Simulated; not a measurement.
## Property card for MgSe

MgSe:
```
CELL_PARAMETERS angstrom
      0.00000     2.73607     2.73607
      2.73607     0.00000     2.73607
      2.73607     2.73607     0.00000
ATOMIC_POSITIONS crystal
  Mg 0.50000 0.50000 0.50000
  Se 0.00000 0.00000 0.00000
```

Space group Fm-3m (No. 225), rock salt; conventional cell a = 5.472 Å, b = 5.472 Å, c = 5.472 Å, α = 90.00°, β = 90.00°, γ = 90.00°.

Method: r²SCAN in a plane-wave PAW code. Structure relaxed to zero pressure with the same functional. Other levels are named where they apply.

Cell and energy:

* **Volume per atom**: 20.48 Å³
* **Density**: 4.19 g/cm³
* **Formation energy from the elements (no fitted shifts)**: -1.46 eV/atom

Electronic structure:

- Band gap: 2.48 eV (indirect)
- Valence-band maximum: at Γ
- Conduction-band minimum: at X (3 equivalent valleys)
- Smallest direct gap on the standard path: 3.44 eV
- Electron effective mass: 0.25, 0.25, 0.48 mₑ (principal values)
- Hole effective mass, band 1 of 3 at the edge: 0.79 along [100], 12 along [110], 2.1 along [111] (mₑ)
- Hole effective mass, band 2 of 3 at the edge: 0.79 along [100], 0.79 along [110], 2.1 along [111] (mₑ)
- Hole effective mass, band 3 of 3 at the edge: 0.20 along [100], 0.16 along [110], 0.15 along [111] (mₑ)

Mechanics:

- Bulk modulus (Birch–Murnaghan fit) = 66.2 GPa
- Pressure derivative B′ = 4.1

Measured values beside these (the calculation is for a static lattice, so differences also hold thermal and zero-point effects unless the basis says static lattice):

| quantity | measured | r²SCAN | basis and source |
|---|---|---|---|
| a (Å) | 5.460 | 5.472 | room temperature; as given in M J Lucero, T M Henderson, G E Scuseria, Journal of Physics Condensed Matter (2012), arXiv:1111.4515 |
| ΔH_f (eV/atom) | -1.52 | -1.46 | room temperature; 298 K; as given in Yubo Zhang, Daniil A. Kitchaev, Julia Yang et al., npj Computational Materials (2018), doi:10.1038/s41524-018-0065-z |

The cell was relaxed with r²SCAN under the symmetry of its start. The references are the lowest solids computed at this level, not always the standard phases. Spin–orbit coupling is left out wherever it is not named.

Potentials: the later of the program's two PAW sets.
